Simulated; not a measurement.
With LDA in a plane-wave PAW code, TiSi2 in the orthorhombic phase (Fddd; Ti on 8b, Si on 16f) relaxes to a = 4.723 Å, b = 8.122 Å, c = 8.444 Å. Against the elements it lies at -64 kJ/mol of atoms, with no fitted shifts.

Electronic character: metallic (no gap).

An equation-of-state fit gives a bulk modulus of 157 GPa.

Measured, for comparison: ΔH_f (eV/atom) -0.59 [room temperature; 298 K; as given in Amanda Wang, Ryan Kingsbury, Matthew McDermott et al., Scientific Reports (2021), doi:10.1038/s41598-021-94550-5] against -0.66. The calculation is for a static lattice.

Symmetry was held in the LDA relaxation. The run is not spin-polarised. The references are the lowest solids computed at this level, not always the standard phases.

Potentials: the earlier of the program's two PAW sets. The files were generated under PBE; for other functionals the program regenerates the frozen cores, and for LDA and PBEsol the local potential too.
